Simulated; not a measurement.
Problem. CaF2 (fluorite, Fm-3m) is relaxed with plane-wave PAW PBE. What lattice parameters of the conventional cell result?

Solution. a = 5.511 Å.

Problem. Is it a metal or does it have a gap at this level?

Solution. A gap of 7.14 eV, indirect.

Measured, for comparison: gap (eV) 11.80 [indirect; temperature not stated; as given in E. Cadelano, G. Cappellini, The European Physical Journal B (2011), arXiv:1107.5962] against 7.14; a (Å) 5.466 [temperature not stated; as given in M. Råsander, M. A. Moram, The Journal of Chemical Physics (2015), arXiv:1505.02379] against 5.511. The calculation is for a static lattice.

Symmetry was held in the PBE relaxation.

Potentials: the later of the program's two PAW sets.
